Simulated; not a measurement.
# CHAlN (doublet): one geometry, many settings

Aim: run CHAlN (doublet) at one geometry under a spread of methods and options, and see what each costs and gives.

Method: the settings change from run to run; program: unnamed code, Gaussian basis.

17 further runs of the same task are left out: 4 that didn't finish, 13 set aside as unsound or not needed.

## Step 1: The geometry

The geometry is a PBE0/def2-TZVP stationary point (not a proven minimum).

4 atoms, charge 0, spin multiplicity 2.

Atoms are counted from 1 here; the program's logs count them from 0.

Bond lengths: Al1–C2 2.161 Å, Al1–N3 2.007 Å, C2–N3 1.217 Å, C2–H4 1.095 Å. Angles: C2–Al1–N3 33.7°, Al1–C2–N3 66.2°, Al1–C2–H4 157.1°, N3–C2–H4 136.7°, Al1–N3–C2 80.1°.

Coordinates:

| atom | x (Å) | y (Å) | z (Å) |
| --- | --- | --- | --- |
| Al1 | 0.0000 | 0.1053 | 1.0070 |
| C2 | 0.0000 | 0.4854 | -1.1199 |
| N3 | 0.0000 | -0.6969 | -0.8328 |
| H4 | 0.0000 | 1.0823 | -2.0381 |

## Step 2: BCCD(T) on ROHF/cc-pVDZ

in.yaml

```yaml
crystal:
  periodic: [false, false, false]
  atoms:
    - {symbol: Al, position_ang: [0.000000, 0.105264, 1.006952]}
    - {symbol: C, position_ang: [0.000000, 0.485411, -1.119862]}
    - {symbol: N, position_ang: [0.000000, -0.696891, -0.832779]}
    - {symbol: H, position_ang: [0.000000, 1.082252, -2.038110]}
basis:
  gaussian: {orbitals: cc-pVDZ}
magnetization: {spin_polarized: false, initial_magnetization: 1}
correlation: {method: bccd_t, electrons: outside_noble_gas}
accuracy: high
```

Command:

```
$ dft run in.yaml --threads 1 --pin off --events-out ev --progress --plain --max-ram 2393MiB
```

The log of the run (excerpt; [...] marks lines left out):

```text
Functional definition: HF
  name "HF"
  cite "Fock, Z. Phys. 61, 126 (1930) doi:10.1007/BF01340294"
  parent pbe
[...]
1111 factors; integrals over basis functions are off by at most 3.6e-9 eV
[...]
mean field -9109.26187044 eV, -334.7591992593 hartree, gradient 2.8e-8 eV, S^2 0.750000; 5 other end points of the search recorded, 0 dependent functions left out
[...]
determinant -9109.26187044 eV, -334.7591992593 hartree, with singles and doubles -9118.84115349 eV, -335.1112314181 hartree
determinant -9106.93178334 eV, -334.6735701378 hartree, with singles and doubles -9116.55749001 eV, -335.0273083332 hartree
determinant -9106.26097037 eV, -334.6489182157 hartree, with singles and doubles -9115.90326904 eV, -335.0032661559 hartree
determinant -9105.85395125 eV, -334.6339605389 hartree, with singles and doubles -9115.91306212 eV, -335.0036260451 hartree
7 core orbitals not correlated: weight in the atoms' cores, before any rotation towards them, 1.000 or more for the frozen orbitals, at most 0.000 for the correlated occupied ones
reference -9109.26187044 eV, -334.7591992593 hartree; 7, 6 occupied and 37, 38 virtual orbitals, 1111 factors
second order -8.95035918 eV of doubles, -0.08808927 eV of singles
cycle   1  -9.56022350 eV  change    1.9e-2 eV  update   8.1e-3
[...]
cycle  25  -9.56279072 eV  change  -1.8e-10 eV  update   1.0e-9
perturbative correction -0.43025871 eV, -0.0158117159 hartree
Total energy: -9119.25491987 eV, -335.1264370523 hartree
```

Wall time 8 s (1 thread of Arm Neoverse V2, shared host).

From the report: correlation -9.9930 eV; largest double amplitude 0.10.

## Step 3: CCSD(T) on UHF/cc-pVDZ

in.yaml, as its differences from that of step 2:

```diff
@@ -9,4 +9,3 @@
   gaussian: {orbitals: cc-pVDZ}
-magnetization: {spin_polarized: false, initial_magnetization: 1}
-correlation: {method: bccd_t, electrons: outside_noble_gas}
-accuracy: high
+magnetization: {spin_polarized: true, initial_magnetization: 1}
+correlation: {method: ccsd_t, electrons: all}
```

The command is unchanged.

The log of the run (excerpt; [...] marks lines left out):

```text
Functional definition: HF
  name "HF"
  cite "Fock, Z. Phys. 61, 126 (1930) doi:10.1007/BF01340294"
  parent pbe
[...]
494 factors; integrals over basis functions are off by at most 1.2e-3 eV
[...]
mean field -9109.41426370 eV, -334.7647996084 hartree, gradient 3.3e-6 eV, S^2 0.769990; 9 other end points of the search recorded, 0 dependent functions left out
determinant -9109.41426370 eV, -334.7647996084 hartree, with singles and doubles -9119.10613445 eV, -335.1209692887 hartree
determinant -9106.47254310 eV, -334.6566933700 hartree, with singles and doubles -9116.13501664 eV, -335.0117827232 hartree
reference -9109.41426370 eV, -334.7647996084 hartree; 14, 13 occupied and 37, 38 virtual orbitals, 494 factors
second order -9.04217772 eV of doubles, -0.00000000 eV of singles
cycle   1  -9.69139402 eV  change    4.8e-4 eV  update   1.8e-3
[...]
cycle   8  -9.69221567 eV  change    6.8e-6 eV  update   8.8e-6
perturbative correction -0.40859499 eV, -0.0150155889 hartree
Total energy: -9119.51507437 eV, -335.1359975537 hartree
```

It took 7.5 s on 1 thread of Arm Neoverse V2, shared host.

From the report: ⟨S²⟩ of the determinant 0.770 (pure doublet: 0.75); correlation -10.1008 eV; T1 0.016; largest double amplitude 0.10.

## Step 4: CCSD(T)/cc-pVDZ

in.yaml, as its differences from that of step 3:

```diff
@@ -10,2 +10,4 @@
 magnetization: {spin_polarized: true, initial_magnetization: 1}
-correlation: {method: ccsd_t, electrons: all}
+hamiltonian: {xc: {name: PBE0}}
+correlation: {method: ccsd_t, electrons: valence, diis_vectors: 12}
+output: {forces: true}
```

Same command.

The log of the run (excerpt; [...] marks lines left out):

```text
Functional definition: PBE0
  name "PBE0"
  cite "Adamo & Barone, J. Chem. Phys. 110, 6158 (1999) doi:10.1063/1.478522"
  cite "Perdew, Burke & Ernzerhof, Phys. Rev. Lett. 77, 3865 (1996) doi:10.1103/PhysRevLett.77.3865"
  parent pbe
[...]
494 factors; integrals over basis functions are off by at most 1.2e-3 eV
[...]
mean field -9132.03755611 eV, -335.5961902697 hartree, gradient 4.5e-6 eV, S^2 0.754631; 2 other end points of the search recorded, 0 dependent functions left out
7 core orbitals not correlated: weight in the atoms' cores, before any rotation towards them, 1.000 or more for the frozen orbitals, at most 0.000 for the correlated occupied ones
reference -9109.06206932 eV, -334.7518567035 hartree; 7, 6 occupied and 37, 38 virtual orbitals, 494 factors
second order -9.26027658 eV of doubles, -0.21310535 eV of singles
cycle   1  -9.23653912 eV  change    2.3e-1 eV  update   9.8e-2
[...]
cycle  15  -9.70318697 eV  change    1.4e-7 eV  update   5.9e-7
perturbative correction -0.43912285 eV, -0.0161374673 hartree
[...]
Total energy: -9119.20437915 eV, -335.1245797149 hartree
Atom 0 at     0.000000     0.105264     1.006952 Å, force     0.000000     0.168970     0.714490 eV/Å
Atom 1 at     0.000000     0.485411    -1.119862 Å, force    -0.000000     2.210694    -0.317515 eV/Å
Atom 2 at     0.000000    -0.696891    -0.832779 Å, force    -0.000000    -2.603182     0.047586 eV/Å
Atom 3 at     0.000000     1.082252    -2.038110 Å, force     0.000000     0.223517    -0.444561 eV/Å
Dipole moment:    -0.000000     0.222695    -0.238024 e Å
```

Wall time 8 s (1 thread of Arm Neoverse V2, shared host).

From the report: ⟨S²⟩ of the determinant 0.755 (pure doublet: 0.75); correlation -10.1423 eV; T1 0.010; largest double amplitude 0.10. The orbitals are Kohn-Sham ones, so correlation energy and T1 don't compare with those on Hartree-Fock orbitals.

## Step 5: MP2 on UHF/cc-pVDZ

in.yaml, as its differences from that of step 4:

```diff
@@ -8,6 +8,4 @@
 basis:
-  gaussian: {orbitals: cc-pVDZ}
+  gaussian: {orbitals: cc-pVDZ, point_charges: [{charge: 0.50, position_ang: [3.646, 0.432, 0.031]}]}
 magnetization: {spin_polarized: true, initial_magnetization: 1}
-hamiltonian: {xc: {name: PBE0}}
-correlation: {method: ccsd_t, electrons: valence, diis_vectors: 12}
-output: {forces: true}
+correlation: {method: mp2, electrons: all}
```

Same command.

The log of the run:

```text
Functional definition: HF
  name "HF"
  cite "Fock, Z. Phys. 61, 126 (1930) doi:10.1007/BF01340294"
  parent pbe
  exchange = exact_x
  correlation = 0
494 factors; integrals over basis functions are off by at most 1.2e-3 eV
mean field evaluation 1: about -9107.1844 eV, gradient 1.9e1 eV
mean field evaluation 2: about -9107.3108 eV, gradient 1.9e1 eV
mean field evaluation 4: about -9109.3132 eV, gradient 2.3e0 eV
mean field evaluation 8: about -9109.3838 eV, gradient 2.6e-1 eV
mean field evaluation 16: about -9109.3894 eV, gradient 7.4e-4 eV
mean field evaluation 32: about -9109.3628 eV, gradient 3.4e-1 eV
mean field evaluation 64: about -9109.0284 eV, gradient 2.1e0 eV
mean field -9109.38936232 eV, -334.7638844992 hartree, gradient 1.5e-7 eV, S^2 0.777427; 7 other end points of the search recorded, 0 dependent functions left out
reference -9109.38936232 eV, -334.7638844992 hartree; 14, 13 occupied and 37, 38 virtual orbitals, 494 factors
second order -9.04502576 eV of doubles, -0.00000000 eV of singles
Total energy: -9118.43438807 eV, -335.0962830648 hartree
```

Wall time 0.9 s (1 thread of Arm Neoverse V2, shared host).

From the report: ⟨S²⟩ of the determinant 0.777 (pure doublet: 0.75).

## Step 6: BCCD(T) on UHF/def2-SVP

in.yaml, as its differences from that of step 5:

```diff
@@ -8,4 +8,5 @@
 basis:
-  gaussian: {orbitals: cc-pVDZ, point_charges: [{charge: 0.50, position_ang: [3.646, 0.432, 0.031]}]}
+  gaussian: {orbitals: def2-SVP}
 magnetization: {spin_polarized: true, initial_magnetization: 1}
-correlation: {method: mp2, electrons: all}
+correlation: {method: bccd_t, electrons: valence}
+scf: {omitted_lower_state_checks: [cluster_reference]}
```

Launched as before.

The log of the run (excerpt; [...] marks lines left out):

```text
Functional definition: HF
  name "HF"
  cite "Fock, Z. Phys. 61, 126 (1930) doi:10.1007/BF01340294"
  parent pbe
[...]
497 factors; integrals over basis functions are off by at most 1.2e-3 eV
[...]
mean field -9105.02488713 eV, -334.6034929944 hartree, gradient 4.0e-6 eV, S^2 0.769732; 7 other end points of the search recorded, 0 dependent functions left out
7 core orbitals not correlated: weight in the atoms' cores, before any rotation towards them, 1.000 or more for the frozen orbitals, at most 0.000 for the correlated occupied ones
reference -9105.02488713 eV, -334.6034929944 hartree; 7, 6 occupied and 37, 38 virtual orbitals, 497 factors
second order -8.74999283 eV of doubles, -0.00000000 eV of singles
cycle   1  -8.93323341 eV  change   -1.8e-1 eV  update   9.8e-2
[...]
cycle  14  -9.36141020 eV  change    5.7e-6 eV  update   7.8e-6
perturbative correction -0.42836511 eV, -0.0157421275 hartree
Total energy: -9114.81466244 eV, -334.9632606013 hartree
Checks for a lower state left out: cluster_reference
```

Run time: 1.8 s. Hardware: 1 thread of Arm Neoverse V2, shared host.

From the report: ⟨S²⟩ of the determinant 0.770 (pure doublet: 0.75); correlation -9.7898 eV; largest double amplitude 0.10.

## Step 7: CCSD(T) on UHF/cc-pVDZ

in.yaml, as its differences from that of step 6:

```diff
@@ -8,5 +8,6 @@
 basis:
-  gaussian: {orbitals: def2-SVP}
+  gaussian: {orbitals: cc-pVDZ}
 magnetization: {spin_polarized: true, initial_magnetization: 1}
-correlation: {method: bccd_t, electrons: valence}
+correlation: {method: ccsd_t, electrons: all}
+accuracy: high
 scf: {omitted_lower_state_checks: [cluster_reference]}
```

The command is unchanged.

The log of the run (excerpt; [...] marks lines left out):

```text
Functional definition: HF
  name "HF"
  cite "Fock, Z. Phys. 61, 126 (1930) doi:10.1007/BF01340294"
  parent pbe
[...]
1111 factors; integrals over basis functions are off by at most 3.6e-9 eV
[...]
mean field -9109.41432406 eV, -334.7648018265 hartree, gradient 4.4e-8 eV, S^2 0.769990; 7 other end points of the search recorded, 0 dependent functions left out
reference -9109.41432406 eV, -334.7648018265 hartree; 14, 13 occupied and 37, 38 virtual orbitals, 1111 factors
second order -9.04220358 eV of doubles, -0.00000000 eV of singles
cycle   1  -9.21308055 eV  change   -1.7e-1 eV  update   9.8e-2
[...]
cycle  27  -9.69222204 eV  change   3.3e-10 eV  update   1.3e-9
perturbative correction -0.40859484 eV, -0.0150155834 hartree
Total energy: -9119.51514094 eV, -335.1360000002 hartree
Checks for a lower state left out: cluster_reference
```

Run time: 8.5 s. Hardware: 1 thread of Arm Neoverse V2, shared host.

From the report: ⟨S²⟩ of the determinant 0.770 (pure doublet: 0.75); correlation -10.1008 eV; T1 0.016; largest double amplitude 0.10.

## Step 8: BCCD(T) on UHF/cc-pVDZ

in.yaml, as its differences from that of step 7:

```diff
@@ -10,4 +10,3 @@
 magnetization: {spin_polarized: true, initial_magnetization: 1}
-correlation: {method: ccsd_t, electrons: all}
-accuracy: high
-scf: {omitted_lower_state_checks: [cluster_reference]}
+hamiltonian: {pseudopotentials: {relativity: none}}
+correlation: {method: bccd_t, electrons: outside_noble_gas}
```

Same command.

The log of the run (excerpt; [...] marks lines left out):

```text
Functional definition: HF
  name "HF"
  cite "Fock, Z. Phys. 61, 126 (1930) doi:10.1007/BF01340294"
  parent pbe
[...]
494 factors; integrals over basis functions are off by at most 1.2e-3 eV
[...]
mean field -9109.41426370 eV, -334.7647996084 hartree, gradient 3.3e-6 eV, S^2 0.769990; 9 other end points of the search recorded, 0 dependent functions left out
determinant -9109.41426370 eV, -334.7647996084 hartree, with singles and doubles -9118.85021287 eV, -335.1115643445 hartree
determinant -9106.47254310 eV, -334.6566933700 hartree, with singles and doubles -9115.87827380 eV, -335.0023475980 hartree
7 core orbitals not correlated: weight in the atoms' cores, before any rotation towards them, 1.000 or more for the frozen orbitals, at most 0.000 for the correlated occupied ones
reference -9109.41426370 eV, -334.7647996084 hartree; 7, 6 occupied and 37, 38 virtual orbitals, 494 factors
second order -8.76682942 eV of doubles, -0.00000000 eV of singles
cycle   1  -9.40515067 eV  change    3.1e-2 eV  update   8.5e-3
[...]
cycle  11  -9.41050590 eV  change   -7.1e-6 eV  update   7.2e-6
perturbative correction -0.43024074 eV, -0.0158110557 hartree
Total energy: -9119.25501034 eV, -335.1264403771 hartree
```

Wall time 4.3 s (1 thread of Arm Neoverse V2, shared host).

From the report: ⟨S²⟩ of the determinant 0.770 (pure doublet: 0.75); correlation -9.8407 eV; largest double amplitude 0.10.

## Step 9: BCCD(T) on UHF/cc-pVDZ

in.yaml, as its differences from that of step 8:

```diff
@@ -10,3 +10,3 @@
 magnetization: {spin_polarized: true, initial_magnetization: 1}
-hamiltonian: {pseudopotentials: {relativity: none}}
 correlation: {method: bccd_t, electrons: outside_noble_gas}
+output: {forces: true}
```

Launched as before.

The log of the run (excerpt; [...] marks lines left out):

```text
Functional definition: HF
  name "HF"
  cite "Fock, Z. Phys. 61, 126 (1930) doi:10.1007/BF01340294"
  parent pbe
[...]
494 factors; integrals over basis functions are off by at most 1.2e-3 eV
[...]
mean field -9109.41426370 eV, -334.7647996084 hartree, gradient 3.3e-6 eV, S^2 0.769990; 9 other end points of the search recorded, 0 dependent functions left out
determinant -9109.41426370 eV, -334.7647996084 hartree, with singles and doubles -9118.85021287 eV, -335.1115643445 hartree
determinant -9106.47254310 eV, -334.6566933700 hartree, with singles and doubles -9115.87827380 eV, -335.0023475980 hartree
7 core orbitals not correlated: weight in the atoms' cores, before any rotation towards them, 1.000 or more for the frozen orbitals, at most 0.000 for the correlated occupied ones
reference -9109.41426370 eV, -334.7647996084 hartree; 7, 6 occupied and 37, 38 virtual orbitals, 494 factors
second order -8.76682942 eV of doubles, -0.00000000 eV of singles
cycle   1  -9.40515059 eV  change    3.1e-2 eV  update   8.5e-3
[...]
cycle  17  -9.41050324 eV  change    7.9e-8 eV  update   9.1e-8
perturbative correction -0.43024118 eV, -0.0158110717 hartree
[...]
Total energy: -9119.25500813 eV, -335.1264402956 hartree
Atom 0 at     0.000000     0.105264     1.006952 Å, force     0.000000     0.167669     0.707222 eV/Å
Atom 1 at     0.000000     0.485411    -1.119862 Å, force     0.000000     2.202913    -0.317821 eV/Å
Atom 2 at     0.000000    -0.696891    -0.832779 Å, force     0.000000    -2.592539     0.050713 eV/Å
Atom 3 at     0.000000     1.082252    -2.038110 Å, force    -0.000000     0.221957    -0.440114 eV/Å
Dipole moment:     0.000000     0.222791    -0.238791 e Å
```

Run time: 9.5 s. Hardware: 1 thread of Arm Neoverse V2, shared host.

From the report: ⟨S²⟩ of the determinant 0.770 (pure doublet: 0.75); correlation -9.8407 eV; largest double amplitude 0.10.

## Step 10: CISD/cc-pVDZ

in.yaml, as its differences from that of step 9:

```diff
@@ -9,4 +9,3 @@
   gaussian: {orbitals: cc-pVDZ}
-magnetization: {spin_polarized: true, initial_magnetization: 1}
-correlation: {method: bccd_t, electrons: outside_noble_gas}
-output: {forces: true}
+magnetization: {spin_polarized: false, initial_magnetization: 1}
+correlation: {active_space: {ras: {orbitals: [13, 1, 37], electrons: 27, max_holes: 2, max_particles: 2}, fixed_orbitals: true}}
```

Same command.

The log of the run:

```text
Functional definition: HF
  name "HF"
  cite "Fock, Z. Phys. 61, 126 (1930) doi:10.1007/BF01340294"
  parent pbe
  exchange = exact_x
  correlation = 0
494 factors; integrals over basis functions are off by at most 1.2e-3 eV
mean field evaluation 1: about -9107.1382 eV, gradient 2.6e1 eV
mean field evaluation 2: about -9107.2624 eV, gradient 2.6e1 eV
mean field evaluation 4: about -9109.2072 eV, gradient 3.1e0 eV
mean field evaluation 8: about -9109.2602 eV, gradient 2.9e-1 eV
mean field evaluation 16: about -9104.8259 eV, gradient 1.9e1 eV
mean field evaluation 32: about -9108.4774 eV, gradient 1.1e1 eV
mean field -9109.26181022 eV, -334.7591970461 hartree, gradient 1.6e-6 eV, S^2 0.750000; 2 other end points of the search recorded, 0 dependent functions left out
reference -9109.26181022 eV, -334.7591970461 hartree; 14, 13 occupied and 37, 38 virtual orbitals, 494 factors
state -9118.04690384 eV, -335.0820432818 hartree
Total energy: -9118.04690384 eV, -335.0820432818 hartree
```

It took 49 s on 1 thread of Arm Neoverse V2, shared host; peak memory 0.36 GiB.

From the report: 312,467 determinants.

## Step 11: All runs side by side


| level | correlated | functions | energy (eV) | from UCCSDT(Q) (meV) | time |
| --- | --- | --- | --- | --- | --- |
| BCCD(T) on ROHF/cc-pVDZ | outside noble gas | 51 | -9119.2549 | 59.3 | 8 s |
| CCSD(T) on UHF/cc-pVDZ | all | 51 | -9119.5151 |  | 7.5 s |
| CCSD(T)/cc-pVDZ (on PBE0 orbitals) | valence | 51 | -9119.2044 | 109.9 | 8 s |
| MP2 on UHF/cc-pVDZ (beside a point charge) | all | 51 | -9118.4344 |  | 0.9 s |
| BCCD(T) on UHF/def2-SVP | valence | 51 | -9114.8147 |  | 1.8 s |
| CCSD(T) on UHF/cc-pVDZ | all | 51 | -9119.5151 |  | 8.5 s |
| BCCD(T) on UHF/cc-pVDZ | outside noble gas | 51 | -9119.2550 |  | 4.3 s |
| BCCD(T) on UHF/cc-pVDZ | outside noble gas | 51 | -9119.2550 | 59.3 | 9.5 s |
| CISD/cc-pVDZ | all | 51 | -9118.0469 |  | 49 s |

## Step 12: Results

| quantity | value |
| --- | --- |
| runs | 9 |
| quickest | MP2 on UHF/cc-pVDZ (beside a point charge), 0.9 s |
| slowest | CISD/cc-pVDZ, 49 s |

Total energies in different bases, with other cores or another treatment of relativity can't be set against each other. CISD/cc-pVDZ took 54 times as long as MP2 on UHF/cc-pVDZ (beside a point charge); the jobs differ in more than the method. Among the correlated runs with a miss given, it spans +59 to +110 meV. Cores frozen from Kohn-Sham orbitals shift the total energy.
